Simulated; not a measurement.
Problem. Nb (bcc (W type), Im-3m) is relaxed with PBEsol in a plane-wave PAW code. What lattice parameters of the conventional cell result?

Solution. a = 3.270 Å.

Measured, for comparison: a (Å) 3.294 [static lattice; 0 K; as given in Daniel Mejia-Rodriguez, S. B. Trickey, Physical review. B. (2018), arXiv:1807.09216] against 3.270. The calculation is for a static lattice.

Symmetry was held in the PBEsol relaxation. The run is not spin-polarised.

Potentials: the later of the program's two PAW sets.
